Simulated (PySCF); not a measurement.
**Computed and published core binding energies of `CCF`**

Measured values to reproduce (core binding energies): C 1s of C1 291.13 eV [1]; C 1s of C2 293.28 eV [1]. Sources and the comparison follow the method.

Species: C2H5F.
Structure used (PBE0-D3(BJ)/def2-SVP), in Å, numbered top down from 1:
```
atom  x, y, z in Å
C1     0.7616    0.0787    0.0553
C2    -0.7288   -0.1283   -0.0188
F3    -1.3143    0.8759   -0.7520
H4     1.2335   -0.7219    0.6446
H5     1.2052    0.0747   -0.9514
H6     0.9964    1.0427    0.5304
H7    -1.1806   -0.1280    0.9887
H8    -0.9727   -1.0930   -0.4975
```

Computed with delta-SCF UKS SCAN, pcX-2 on the ionised atom, pcseg-1 elsewhere, spin-free X2C (PySCF 2.14.0). Each binding energy is the total energy of the core-ionised species, with the hole localised on one atom, minus that of the ground state; both are solved self-consistently, so orbital relaxation is included.

| atom | environment | level | this calculation (eV) | reference (eV) | difference (eV) | source |
| --- | --- | --- | --- | --- | --- | --- |
| C1 | methyl carbon | C 1s | 291.13 | 291.13 | 0.00 | [1] |
| C2 | sp3 C–F carbon | C 1s | 293.24 | 293.28 | -0.04 | [1] |

[1] measured, gas; Wang, Chong, Molecules 2025, 30, 2887 (The role of exchange energy in modeling core-electron binding energies of strongly polar bonds) Note: vertical; atom not marked; the other carbon is marked in row 46. Note: vertical.

How well does this level of theory reproduce the measurements here?

Over the 2 different measured values (2 distinct lines) the mean signed difference is -0.02 eV, the mean unsigned one 0.02 eV and the largest 0.04 eV. The calculation is vertical and has no vibrational structure, and measured positions depend on the energy calibration.

What does the calculation give for the levels without a reference value here?

F3 F 1s 692.43 eV.

Lowest listed C 1s: C1, bonded to C and 3 H. Highest, 2.11 eV above it: C2, bonded to F, C and 2 H. Summing the Pauling electronegativity differences to the bonded atoms, each weighted by its formal bond order, gives -1.05 for the lowest site and +0.73 for the highest.

Isolated species at its PBE0-D3(BJ)/def2-SVP geometry, gas phase.

Time: 11 s wall. Hardware: one thread, Arm Neoverse N1 (shared host).
